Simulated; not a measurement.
# C₃H₄O₂: a spread of methods and bases

How do the results and run time of C₃H₄O₂ respond when the settings are drawn wide?

Computed with an electronic-structure code, Gaussian basis. Level: the settings change from run to run.

## (1) The relaxed structure

The geometry comes from an earlier relaxation with PBE0-D4 in a triple-zeta def2 set; it is a stationary point, not always the lowest conformer.

9 atoms, charge 0, spin multiplicity 1.

Atoms are counted from 1 here; the program's logs count them from 0.

Bond lengths: C1–C2 1.327 Å, C1–H6 1.084 Å, C1–H7 1.083 Å, C2–C3 1.474 Å, C2–H8 1.083 Å, C3–O4 1.204 Å, C3–O5 1.345 Å, O5–H9 0.967 Å. Angles: C2–C1–H6 121.1°, C2–C1–H7 121.2°, H6–C1–H7 117.7°, C1–C2–C3 124.1°, C1–C2–H8 122.2°, C3–C2–H8 113.8°, C2–C3–O4 123.7°, C2–C3–O5 113.8°, O4–C3–O5 122.5°, C3–O5–H9 106.1°.

## (2) PBE/aug-pcseg-2

This run has density fitting with cc-pVTZ-jkfit, the search for lower states set to off.

The input, in.yaml:

```yaml
crystal:
  periodic: [false, false, false]
  atoms:
    - {symbol: C, position_ang: [-0.264958, 0.377805, -1.382204]}
    - {symbol: C, position_ang: [-0.155815, -0.592756, -0.484451]}
    - {symbol: C, position_ang: [0.185403, -0.372089, 0.932017]}
    - {symbol: O, position_ang: [0.283658, -1.257622, 1.741625]}
    - {symbol: O, position_ang: [0.380713, 0.920642, 1.248236]}
    - {symbol: H, position_ang: [-0.518315, 0.160123, -2.413080]}
    - {symbol: H, position_ang: [-0.104171, 1.414364, -1.111526]}
    - {symbol: H, position_ang: [-0.313413, -1.634155, -0.738408]}
    - {symbol: H, position_ang: [0.595298, 0.937287, 2.190594]}
basis:
  gaussian: {orbitals: aug-pcseg-2, fitting: {mean_field: cc-pVTZ-jkfit}}
hamiltonian: {xc: {name: PBE}}
scf: {lower_state_search: off}
output: {forces: true}
```

The run is started by

```bash
$ dft run in.yaml --threads 4 --pin off --events-out ev --progress --plain --max-ram 10444MiB
```

What it wrote:

```text
Functional definition: PBE
  name "PBE"
  cite "Perdew, Burke & Ernzerhof, Phys. Rev. Lett. 77, 3865 (1996) doi:10.1103/PhysRevLett.77.3865"
  parent pbe
  parameter kappa = 0.804
  parameter beta = 0.06672455060314922
  exchange = pbe_x(kappa = kappa, mu = beta*pi^2/3)
  correlation = pbe_c(beta = beta)
these checks for a lower state are left out or cut short: stability, starts, cluster_reference, orbital_swaps, neighbouring_geometries, increment
515 factors; integrals over basis functions are off by at most 7.9e-1 eV
mean field evaluation 1: about -7252.6435 eV, gradient 7.8e1 eV
mean field evaluation 2: about -7229.3401 eV, gradient 1.3e2 eV
mean field evaluation 4: about -7264.0541 eV, gradient 1.9e1 eV
mean field evaluation 8: about -7264.7608 eV, gradient 1.7e-1 eV
mean field evaluation 16: about -7264.7616 eV, gradient 4.5e-5 eV
mean field -7264.76158162 eV, -266.9750638923 hartree, gradient 7.4e-6 eV, S^2 0.000000; 0 other end points of the search recorded, 0 dependent functions left out
the calculation of the forces begins
reference -7264.76164549 eV, -266.9750662395 hartree; 19, 19 occupied and 303, 303 virtual orbitals, 515 factors
Total energy: -7264.76164549 eV, -266.9750662395 hartree
Atom 0 at    -0.264958     0.377805    -1.382204 Å, force    -0.048781     0.264295    -0.329944 eV/Å
Atom 1 at    -0.155815    -0.592756    -0.484451 Å, force     0.031884    -0.212969     0.232727 eV/Å
Atom 2 at     0.185403    -0.372089     0.932017 Å, force    -0.151941     0.156031    -0.738470 eV/Å
Atom 3 at     0.283658    -1.257622     1.741625 Å, force     0.104224    -1.018382     0.893756 eV/Å
Atom 4 at     0.380713     0.920642     1.248236 Å, force     0.018058     0.836815    -0.273606 eV/Å
Atom 5 at    -0.518315     0.160123    -2.413080 Å, force    -0.053954    -0.025924    -0.225510 eV/Å
Atom 6 at    -0.104171     1.414364    -1.111526 Å, force     0.028955     0.217196     0.034381 eV/Å
Atom 7 at    -0.313413    -1.634155    -0.738408 Å, force    -0.033564    -0.227852    -0.053380 eV/Å
Atom 8 at     0.595298     0.937287     2.190594 Å, force     0.105119     0.010790     0.460044 eV/Å
Dipole moment:    -0.033486     0.331263    -0.288843 e Å
Checks for a lower state left out: stability, starts, cluster_reference, orbital_swaps, neighbouring_geometries, increment
```

Run time: 0.7 s. Hardware: 4 threads of AMD EPYC 9R45, shared host; peak memory 0.48 GiB.

Largest force 1.359 eV/Å, dipole 2.12 D.

## (3) B97/6-31G*

Set apart from the defaults: coordinates scaled by 0.92, the search for lower states set to off.

The input, in.yaml:

```yaml
crystal:
  periodic: [false, false, false]
  atoms:
    - {symbol: C, position_ang: [-0.243761, 0.347581, -1.271627]}
    - {symbol: C, position_ang: [-0.143350, -0.545336, -0.445695]}
    - {symbol: C, position_ang: [0.170571, -0.342322, 0.857455]}
    - {symbol: O, position_ang: [0.260965, -1.157012, 1.602295]}
    - {symbol: O, position_ang: [0.350256, 0.846991, 1.148377]}
    - {symbol: H, position_ang: [-0.476850, 0.147313, -2.220033]}
    - {symbol: H, position_ang: [-0.095837, 1.301215, -1.022604]}
    - {symbol: H, position_ang: [-0.288340, -1.503422, -0.679336]}
    - {symbol: H, position_ang: [0.547674, 0.862304, 2.015347]}
basis:
  gaussian: {orbitals: "6-31G*"}
hamiltonian: {xc: {name: B97}}
scf: {lower_state_search: off}
output: {forces: true}
```

Same command.

What it wrote:

```text
Functional definition: B97
  name "B97"
  cite "Becke, J. Chem. Phys. 107, 8554 (1997) doi:10.1063/1.475007"
  parameter cx = 0.1943
  parameter cx0 = 0.8094
  parameter cx1 = 0.5073
  parameter cx2 = 0.7481
  parameter css0 = 0.1737
  parameter css1 = 2.3487
  parameter css2 = -2.4868
  parameter cos0 = 0.9454
  parameter cos1 = 0.7471
  parameter cos2 = -4.5961
  exchange = spin_sum(e_x_unif_s*poly(b97_u_x, cx0, cx1, cx2)) + cx*exact_x
  correlation = spin_sum(e_c_pw_same_spin*poly(b97_u_same, css0, css1, css2))
      + integral(e_c_pw_opposite_spin*poly(b97_u_opposite, cos0, cos1, cos2))
these checks for a lower state are left out or cut short: stability, starts, cluster_reference, orbital_swaps, neighbouring_geometries, increment
807 factors; integrals over basis functions are off by at most 1.0e-3 eV
mean field evaluation 1: about -7256.8955 eV, gradient 6.2e1 eV
mean field evaluation 2: about -7255.8203 eV, gradient 6.8e1 eV
mean field evaluation 4: about -7264.1046 eV, gradient 3.0e0 eV
mean field evaluation 8: about -7264.4142 eV, gradient 3.3e-1 eV
mean field evaluation 16: about -7264.4144 eV, gradient 3.8e-5 eV
mean field -7264.41441119 eV, -266.9623056142 hartree, gradient 5.4e-6 eV, S^2 0.000000; 0 other end points of the search recorded, 0 dependent functions left out
the calculation of the forces begins
reference -7264.41442387 eV, -266.9623060803 hartree; 19, 19 occupied and 64, 64 virtual orbitals, 807 factors
Total energy: -7264.41442387 eV, -266.9623060803 hartree
Atom 0 at    -0.243761     0.347581    -1.271627 Å, force    -0.553144     3.949089    -4.135361 eV/Å
Atom 1 at    -0.143350    -0.545336    -0.445695 Å, force    -0.088367    -4.262395     1.433558 eV/Å
Atom 2 at     0.170571    -0.342322     0.857455 Å, force    -0.881186     3.856058    -5.526840 eV/Å
Atom 3 at     0.260965    -1.157012     1.602295 Å, force     1.195643   -11.231625    10.046999 eV/Å
Atom 4 at     0.350256     0.846991     1.148377 Å, force     0.088767     7.818575    -2.919102 eV/Å
Atom 5 at    -0.476850     0.147313    -2.220033 Å, force    -0.992197    -0.673434    -4.109849 eV/Å
Atom 6 at    -0.095837     1.301215    -1.022604 Å, force     0.588632     4.099450     0.859312 eV/Å
Atom 7 at    -0.288340    -1.503422    -0.679336 Å, force    -0.631526    -4.093501    -1.054035 eV/Å
Atom 8 at     0.547674     0.862304     2.015347 Å, force     1.273379     0.537783     5.405318 eV/Å
Dipole moment:    -0.014423     0.315934    -0.197900 e Å
Checks for a lower state left out: stability, starts, cluster_reference, orbital_swaps, neighbouring_geometries, increment
```

Run time: 0.5 s. Hardware: 4 threads of AMD EPYC 9R45, shared host.

Largest force 15.117 eV/Å, dipole 1.79 D.

## (4) PBE-QIDH/aug-cc-pVDZ

Set apart from the defaults: multiplicity 3, atoms shaken by 0.15 Å.

The input, in.yaml:

```yaml
crystal:
  periodic: [false, false, false]
  atoms:
    - {symbol: C, position_ang: [0.004911, 0.239483, -1.567239]}
    - {symbol: C, position_ang: [-0.279673, -0.687809, -0.672286]}
    - {symbol: C, position_ang: [0.213323, -0.391602, 0.990427]}
    - {symbol: O, position_ang: [0.314042, -1.061423, 1.945593]}
    - {symbol: O, position_ang: [0.339896, 0.766685, 1.238232]}
    - {symbol: H, position_ang: [-0.535733, 0.190304, -2.561702]}
    - {symbol: H, position_ang: [0.096009, 1.359831, -1.119370]}
    - {symbol: H, position_ang: [-0.146621, -1.521603, -0.604673]}
    - {symbol: H, position_ang: [0.728146, 0.921698, 1.924767]}
basis:
  gaussian: {orbitals: aug-cc-pVDZ}
magnetization: {spin_polarized: true, initial_magnetization: 2}
hamiltonian: {xc: {name: PBE-QIDH}}
output: {forces: true}
```

Same command.

What it wrote:

```text
Functional definition: PBE-QIDH
  name "PBE-QIDH"
  cite "Brémond, Sancho-García, Pérez-Jiménez & Adamo, J. Chem. Phys. 141, 031101 (2014) doi:10.1063/1.4890314"
  cite "Perdew, Burke & Ernzerhof, Phys. Rev. Lett. 77, 3865 (1996) doi:10.1103/PhysRevLett.77.3865"
  parameter a = 3^(-1/3)
  parameter c = 1/3
  exchange = (1 - a)*pbe_x + a*exact_x
  correlation = (1 - c)*pbe_c + c*(mp2_os + mp2_ss)
1490 factors; integrals over basis functions are off by at most 6.0e-4 eV
mean field evaluation 1: about -7236.4585 eV, gradient 3.5e1 eV
mean field evaluation 2: about -7236.5181 eV, gradient 3.5e1 eV
mean field evaluation 4: about -7241.9843 eV, gradient 3.7e0 eV
mean field evaluation 8: about -7242.5188 eV, gradient 2.1e0 eV
mean field evaluation 16: about -7243.1628 eV, gradient 1.3e-3 eV
mean field -7243.16279541 eV, -266.1813231392 hartree, gradient 8.3e-6 eV, S^2 2.012360; 0 other end points of the search recorded, 0 dependent functions left out
5 core orbitals not correlated: weight in the atoms' cores, before any rotation towards them, 1.000 or more for the frozen orbitals, at most 0.000 for the correlated occupied ones
reference -7243.16282079 eV, -266.1813240718 hartree; 15, 13 occupied and 131, 133 virtual orbitals, 1490 factors
second order -22.55293780 eV of doubles, -0.00000000 eV of singles
the calculation of the forces begins
Total energy: -7250.68046672 eV, -266.4575924643 hartree
Atom 0 at     0.004911     0.239483    -1.567239 Å, force     1.158792     9.226033    -6.460765 eV/Å
Atom 1 at    -0.279673    -0.687809    -0.672286 Å, force    -2.917663    10.880373    10.785443 eV/Å
Atom 2 at     0.213323    -0.391602     0.990427 Å, force    -3.494760    -5.202297    -5.005765 eV/Å
Atom 3 at     0.314042    -1.061423     1.945593 Å, force     0.447611    -6.572993     2.242895 eV/Å
Atom 4 at     0.339896     0.766685     1.238232 Å, force    -5.433620     9.809980   -13.722236 eV/Å
Atom 5 at    -0.535733     0.190304    -2.561702 Å, force     0.462824     0.296467     1.146766 eV/Å
Atom 6 at     0.096009     1.359831    -1.119370 Å, force     0.222859    -2.769466    -1.495686 eV/Å
Atom 7 at    -0.146621    -1.521603    -0.604673 Å, force     2.827029   -18.258804    -0.406070 eV/Å
Atom 8 at     0.728146     0.921698     1.924767 Å, force     6.726928     2.590708    12.915417 eV/Å
Dipole moment:     0.036539     0.351671    -0.341603 e Å
```

Run time: 4.1 s. Hardware: 4 threads of AMD EPYC 9R45, shared host; peak memory 0.9 GiB.

Largest force 18.481 eV/Å, dipole 2.36 D, ⟨S²⟩ 2.012.

## (5) revPBE/def2-mTZVPP

This run has charge -1, multiplicity 2, D4 dispersion.

The input, in.yaml:

```yaml
crystal:
  periodic: [false, false, false]
  atoms:
    - {symbol: C, position_ang: [-0.264958, 0.377805, -1.382204]}
    - {symbol: C, position_ang: [-0.155815, -0.592756, -0.484451]}
    - {symbol: C, position_ang: [0.185403, -0.372089, 0.932017]}
    - {symbol: O, position_ang: [0.283658, -1.257622, 1.741625]}
    - {symbol: O, position_ang: [0.380713, 0.920642, 1.248236]}
    - {symbol: H, position_ang: [-0.518315, 0.160123, -2.413080]}
    - {symbol: H, position_ang: [-0.104171, 1.414364, -1.111526]}
    - {symbol: H, position_ang: [-0.313413, -1.634155, -0.738408]}
    - {symbol: H, position_ang: [0.595298, 0.937287, 2.190594]}
basis:
  gaussian: {orbitals: def2-mTZVPP}
total_charge: -1
magnetization: {spin_polarized: true, initial_magnetization: 1}
hamiltonian: {xc: {name: revPBE}, dispersion: d4}
output: {forces: true}
```

Launched as before.

What it wrote:

```text
Functional definition: revPBE
  name "revPBE"
  cite "Zhang & Yang, Phys. Rev. Lett. 80, 890 (1998) doi:10.1103/PhysRevLett.80.890"
  cite "Perdew, Burke & Ernzerhof, Phys. Rev. Lett. 77, 3865 (1996) doi:10.1103/PhysRevLett.77.3865"
  parameter kappa = 1.245
  parameter beta = 0.06672455060314922
  exchange = pbe_x(kappa = kappa, mu = beta*pi^2/3)
  correlation = pbe_c(beta = beta)
1086 factors; their error is unknown
mean field evaluation 1: about -7261.0719 eV, gradient 4.4e1 eV
mean field evaluation 2: about -7228.9001 eV, gradient 8.2e1 eV
mean field evaluation 4: about -7269.6190 eV, gradient 9.6e0 eV
mean field evaluation 8: about -7269.9332 eV, gradient 1.6e-1 eV
mean field evaluation 16: about -7269.9176 eV, gradient 7.3e-4 eV
mean field -7269.91763210 eV, -267.1645452524 hartree, gradient 4.4e-5 eV, S^2 0.752090; 0 other end points of the search recorded, 0 dependent functions left out
the calculation of the forces begins
reference -7269.91766993 eV, -267.1645466428 hartree; 20, 19 occupied and 105, 106 virtual orbitals, 1086 factors
Total energy: -7270.56270511 eV, -267.1882512484 hartree
Atom 0 at    -0.264958     0.377805    -1.382204 Å, force    -0.409822     2.661187    -2.948815 eV/Å
Atom 1 at    -0.155815    -0.592756    -0.484451 Å, force     0.763936    -1.722964     4.118564 eV/Å
Atom 2 at     0.185403    -0.372089     0.932017 Å, force    -1.295487    -0.425980    -5.549788 eV/Å
Atom 3 at     0.283658    -1.257622     1.741625 Å, force     0.595314    -3.191622     3.988225 eV/Å
Atom 4 at     0.380713     0.920642     1.248236 Å, force     0.372937     2.845224     0.443879 eV/Å
Atom 5 at    -0.518315     0.160123    -2.413080 Å, force    -0.085618     0.062192    -0.404747 eV/Å
Atom 6 at    -0.104171     1.414364    -1.111526 Å, force     0.016782     0.296267    -0.052904 eV/Å
Atom 7 at    -0.313413    -1.634155    -0.738408 Å, force    -0.035814    -0.355924    -0.009227 eV/Å
Atom 8 at     0.595298     0.937287     2.190594 Å, force     0.077771    -0.168380     0.414812 eV/Å
Dipole moment:     0.094437     0.291749     0.294255 e Å
```

It took 0.6 s on 4 threads of AMD EPYC 9R45, shared host.

Largest force 5.715 eV/Å, ⟨S²⟩ 0.752.

## (6) PBEsol/6-31G

Edit in.yaml of step 5 so:

```diff
@@ -13,6 +13,4 @@
 basis:
-  gaussian: {orbitals: def2-mTZVPP}
-total_charge: -1
-magnetization: {spin_polarized: true, initial_magnetization: 1}
-hamiltonian: {xc: {name: revPBE}, dispersion: d4}
+  gaussian: {orbitals: 6-31G}
+hamiltonian: {xc: {name: PBEsol}}
 output: {forces: true}
```

The command is unchanged.

What it wrote:

```text
Functional definition: PBEsol
  name "PBEsol"
  cite "Perdew et al., Phys. Rev. Lett. 100, 136406 (2008) doi:10.1103/PhysRevLett.100.136406"
  cite "Perdew, Burke & Ernzerhof, Phys. Rev. Lett. 77, 3865 (1996) doi:10.1103/PhysRevLett.77.3865"
  parent pbesol
  exchange = pbesol_x
  correlation = pbesol_c
659 factors; integrals over basis functions are off by at most 2.6e-4 eV
mean field evaluation 1: about -7224.3418 eV, gradient 6.2e1 eV
mean field evaluation 2: about -7210.0406 eV, gradient 1.1e2 eV
mean field evaluation 4: about -7232.0423 eV, gradient 8.1e0 eV
mean field evaluation 8: about -7232.1432 eV, gradient 4.7e-1 eV
mean field evaluation 16: about -7232.1437 eV, gradient 1.5e-5 eV
mean field -7232.14372784 eV, -265.7763798750 hartree, gradient 1.5e-5 eV, S^2 0.000000; 0 other end points of the search recorded, 0 dependent functions left out
the calculation of the forces begins
reference -7232.14374774 eV, -265.7763806064 hartree; 19, 19 occupied and 34, 34 virtual orbitals, 659 factors
Total energy: -7232.14374774 eV, -265.7763806064 hartree
Atom 0 at    -0.264958     0.377805    -1.382204 Å, force    -0.068462     0.456976    -0.499133 eV/Å
Atom 1 at    -0.155815    -0.592756    -0.484451 Å, force     0.143150    -0.344025     0.781104 eV/Å
Atom 2 at     0.185403    -0.372089     0.932017 Å, force    -0.608439     0.815547    -3.036888 eV/Å
Atom 3 at     0.283658    -1.257622     1.741625 Å, force     0.310652    -2.723626     2.529313 eV/Å
Atom 4 at     0.380713     0.920642     1.248236 Å, force    -0.019007     1.444334    -0.695241 eV/Å
Atom 5 at    -0.518315     0.160123    -2.413080 Å, force    -0.104144    -0.037438    -0.442985 eV/Å
Atom 6 at    -0.104171     1.414364    -1.111526 Å, force     0.068379     0.448495     0.110498 eV/Å
Atom 7 at    -0.313413    -1.634155    -0.738408 Å, force    -0.061883    -0.450379    -0.083975 eV/Å
Atom 8 at     0.595298     0.937287     2.190594 Å, force     0.339753     0.390116     1.337306 eV/Å
Dipole moment:    -0.022627     0.306769    -0.230481 e Å
```

Run time: 0.25 s. Hardware: 4 threads of AMD EPYC 9R45, shared host.

Largest force 3.730 eV/Å, dipole 1.85 D.

## (7) PBE/x2c-TZVPPall

Options: density fitting with cc-pVTZ-jkfit, D3(BJ) with three-body dispersion.

Edit in.yaml of step 6 so:

```diff
@@ -13,4 +13,4 @@
 basis:
-  gaussian: {orbitals: 6-31G}
-hamiltonian: {xc: {name: PBEsol}}
+  gaussian: {orbitals: x2c-TZVPPall, fitting: {mean_field: cc-pVTZ-jkfit}}
+hamiltonian: {xc: {name: PBE}, dispersion: d3bjatm}
 output: {forces: true}
```

The command is unchanged.

What it wrote:

```text
Functional definition: PBE
  name "PBE"
  cite "Perdew, Burke & Ernzerhof, Phys. Rev. Lett. 77, 3865 (1996) doi:10.1103/PhysRevLett.77.3865"
  parent pbe
  parameter kappa = 0.804
  parameter beta = 0.06672455060314922
  exchange = pbe_x(kappa = kappa, mu = beta*pi^2/3)
  correlation = pbe_c(beta = beta)
515 factors; integrals over basis functions are off by at most 7.0e-1 eV
mean field evaluation 1: about -7257.7275 eV, gradient 7.6e1 eV
mean field evaluation 2: about -7240.1033 eV, gradient 1.2e2 eV
mean field evaluation 4: about -7268.5314 eV, gradient 1.4e1 eV
mean field evaluation 8: about -7268.8634 eV, gradient 2.3e-1 eV
mean field evaluation 16: about -7268.8643 eV, gradient 7.7e-5 eV
mean field -7268.86429332 eV, -267.1258357663 hartree, gradient 7.7e-5 eV, S^2 0.000000; 0 other end points of the search recorded, 0 dependent functions left out
the calculation of the forces begins
reference -7268.86432793 eV, -267.1258370384 hartree; 19, 19 occupied and 192, 192 virtual orbitals, 515 factors
Total energy: -7269.02270179 eV, -267.1316571702 hartree
Relativity: scalar
Atom 0 at    -0.264958     0.377805    -1.382204 Å, force    -0.047261     0.248241    -0.316359 eV/Å
Atom 1 at    -0.155815    -0.592756    -0.484451 Å, force     0.035957    -0.183947     0.238409 eV/Å
Atom 2 at     0.185403    -0.372089     0.932017 Å, force    -0.143504     0.142610    -0.695458 eV/Å
Atom 3 at     0.283658    -1.257622     1.741625 Å, force     0.098543    -1.002462     0.861878 eV/Å
Atom 4 at     0.380713     0.920642     1.248236 Å, force     0.008652     0.842880    -0.317765 eV/Å
Atom 5 at    -0.518315     0.160123    -2.413080 Å, force    -0.053371    -0.026915    -0.222506 eV/Å
Atom 6 at    -0.104171     1.414364    -1.111526 Å, force     0.030588     0.213274     0.043278 eV/Å
Atom 7 at    -0.313413    -1.634155    -0.738408 Å, force    -0.032555    -0.224693    -0.050271 eV/Å
Atom 8 at     0.595298     0.937287     2.190594 Å, force     0.102950    -0.008988     0.458793 eV/Å
Dipole moment:    -0.029245     0.328713    -0.268984 e Å
```

It took 0.6 s on 4 threads of AMD EPYC 9R45, shared host; peak memory 0.25 GiB.

Largest force 1.326 eV/Å, dipole 2.04 D.

## (8) PBE-QIDH/ANO-RCC-VTZP

Set apart from the defaults: charge -1, multiplicity 2, the search for lower states set to full.

Edit in.yaml of step 7 so:

```diff
@@ -13,4 +13,7 @@
 basis:
-  gaussian: {orbitals: x2c-TZVPPall, fitting: {mean_field: cc-pVTZ-jkfit}}
-hamiltonian: {xc: {name: PBE}, dispersion: d3bjatm}
+  gaussian: {orbitals: ANO-RCC-VTZP}
+total_charge: -1
+magnetization: {spin_polarized: true, initial_magnetization: 1}
+hamiltonian: {xc: {name: PBE-QIDH}}
+scf: {lower_state_search: full}
 output: {forces: true}
```

Same command.

What it wrote:

```text
Functional definition: PBE-QIDH
  name "PBE-QIDH"
  cite "Brémond, Sancho-García, Pérez-Jiménez & Adamo, J. Chem. Phys. 141, 031101 (2014) doi:10.1063/1.4890314"
  cite "Perdew, Burke & Ernzerhof, Phys. Rev. Lett. 77, 3865 (1996) doi:10.1103/PhysRevLett.77.3865"
  parameter a = 3^(-1/3)
  parameter c = 1/3
  exchange = (1 - a)*pbe_x + a*exact_x
  correlation = (1 - c)*pbe_c + c*(mp2_os + mp2_ss)
1206 factors; integrals over basis functions are off by at most 1.3e-3 eV
mean field evaluation 1: about -7253.6079 eV, gradient 2.9e1 eV
mean field evaluation 2: about -7253.7040 eV, gradient 3.0e1 eV
mean field evaluation 4: about -7257.5190 eV, gradient 2.6e0 eV
mean field evaluation 8: about -7257.5778 eV, gradient 5.9e-1 eV
mean field evaluation 16: about -7257.5870 eV, gradient 6.2e-3 eV
mean field evaluation 32: about -7257.5523 eV, gradient 2.0e0 eV
mean field evaluation 64: about -7253.6445 eV, gradient 3.3e1 eV
mean field evaluation 96: about -7257.3577 eV, gradient 3.3e0 eV
mean field evaluation 128: about -7257.4464 eV, gradient 9.1e-1 eV
mean field -7257.58702297 eV, -266.7114037248 hartree, gradient 7.9e-6 eV, S^2 0.773296; 8 other end points of the search recorded, 0 dependent functions left out
5 core orbitals not correlated: weight in the atoms' cores, before any rotation towards them, 1.000 or more for the frozen orbitals, at most 0.000 for the correlated occupied ones
reference -7257.58704275 eV, -266.7114044521 hartree; 15, 14 occupied and 186, 187 virtual orbitals, 1206 factors
second order -29.53846311 eV of doubles, -0.00000000 eV of singles
the calculation of the forces begins
Total energy: -7267.43319712 eV, -267.0732439511 hartree
Relativity: scalar
Atom 0 at    -0.264958     0.377805    -1.382204 Å, force    -0.373958     2.568386    -2.750596 eV/Å
Atom 1 at    -0.155815    -0.592756    -0.484451 Å, force     0.887496    -1.556720     4.594276 eV/Å
Atom 2 at     0.185403    -0.372089     0.932017 Å, force    -1.308311    -0.521444    -5.567106 eV/Å
Atom 3 at     0.283658    -1.257622     1.741625 Å, force     0.510777    -1.934998     3.082549 eV/Å
Atom 4 at     0.380713     0.920642     1.248236 Å, force     0.403929     1.578938     1.117620 eV/Å
Atom 5 at    -0.518315     0.160123    -2.413080 Å, force     0.022908     0.133223     0.046525 eV/Å
Atom 6 at    -0.104171     1.414364    -1.111526 Å, force    -0.045742    -0.135012    -0.146160 eV/Å
Atom 7 at    -0.313413    -1.634155    -0.738408 Å, force     0.036791     0.089689     0.121958 eV/Å
Atom 8 at     0.595298     0.937287     2.190594 Å, force    -0.133889    -0.222063    -0.499067 eV/Å
Dipole moment:     0.086247     0.329354     0.242261 e Å
```

It took 20 s on 4 threads of AMD EPYC 9R45, shared host; peak memory 1.1 GiB.

Largest force 5.742 eV/Å, ⟨S²⟩ 0.773.

[end of part 1 of 2]
